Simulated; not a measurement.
The molecule SiO, closed-shell singlet (the spin of the measured ground state).

The constants come from a fifth-degree fit in 1/R (seven points, main isotopes). In def2 and cc sets the state is the lowest found near the PBE0 minimum, followed along R. The singlet is held restricted.

Cores are frozen in the correlated methods. CBS(a, b) extrapolates the correlation energy as X⁻³ and adds the Hartree–Fock energy of set b.

Programs: an electronic-structure code (Gaussian basis) for Hartree–Fock, density functionals and correlated methods. Values without a source in brackets are computed.

Quantity: ω_e, from seven points a level.

Costs are ratios of core time to PBE/def2-TZVPP (roughly 5 s), for whole runs (searches for the state included, and forces where a run took them) on one shared machine, so rough; each error counts from the measured 1241.5 cm⁻¹ [Irikura, J. Phys. Chem. Ref. Data 36, 389 (2007)].

A star marks coupled-cluster runs past 200 virtual orbitals, where the program's memory plan changes under this machine's limit, so their costs aren't comparable with smaller runs.

| level | basis functions | cost | error (cm⁻¹) |
|---|---|---|---|
| PBE/def2-TZVPP | 73 | ×1 | -45 |
| B3LYP/def2-TZVPP | 73 | ×1 | 13 |
| CAM-B3LYP/def2-TZVPP | 73 | ×2 | 52 |
| CCSD(T)/def2-TZVPP | 73 | ×2 | -15 |
| B97M-V/def2-TZVPP | 73 | ×2 | 26 |
| wB97M-V/def2-TZVPP | 73 | ×3 | 45 |
| CCSD(T)/aug-cc-pV(T+d)Z | 101 | ×5 | -19 |
| CCSD(T)/def2-QZVPP | 127 | ×9 | -6 |
| CCSD(T)/CBS(def2-TZVPP, def2-QZVPP) | - | ×10 | 0 |
| CCSD(T)/aug-cc-pV(Q+d)Z | 169 | ×20 | -8 |
| CCSD(T)/aug-cc-pV(5+d)Z | 263 | ×400* | -3 |
| CCSD(T)/CBS(aug-cc-pV(Q+d)Z, aug-cc-pV(5+d)Z) | - | ×400* | 0 |

With a budget of 30 times the cost of PBE/def2-TZVPP, the closest level: CCSD(T)/CBS(def2-TZVPP, def2-QZVPP), at 0 cm⁻¹; next is CCSD(T)/def2-QZVPP at -6 cm⁻¹.

What the step from CCSD(T)/aug-cc-pV(T+d)Z to CCSD(T)/aug-cc-pV(Q+d)Z costs and buys: 101 to 169 functions, cost ×4 (rough); the error goes from -19 to -8 cm⁻¹.

The program is a quantum-chemistry and plane-wave code.
